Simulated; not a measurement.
Problem. BN (zinc blende, F-43m) is relaxed with PBEsol (plane waves, PAW). What lattice parameters of the conventional cell result?

Solution. a = 3.605 Å.

Problem. Is it a metal or does it have a gap at this level?

Solution. A gap of 4.29 eV, indirect.

Measured, for comparison: gap (eV) 6.20 [room temperature; 300 K; as given in arXiv:1206.3780] against 4.29; a (Å) 3.593 [static lattice; 0 K; as given in Tamar Goldzak, Xiao Wang, Hong-Zhou Ye et al., The Journal of Chemical Physics (2022), arXiv:2208.04865] against 3.605. The calculation is for a static lattice.

The PBEsol relaxation kept the symmetry of its start.

Potentials: the earlier of the program's two PAW sets. The files were generated under PBE; for other functionals the program regenerates the frozen cores, and for LDA and PBEsol the local potential too.
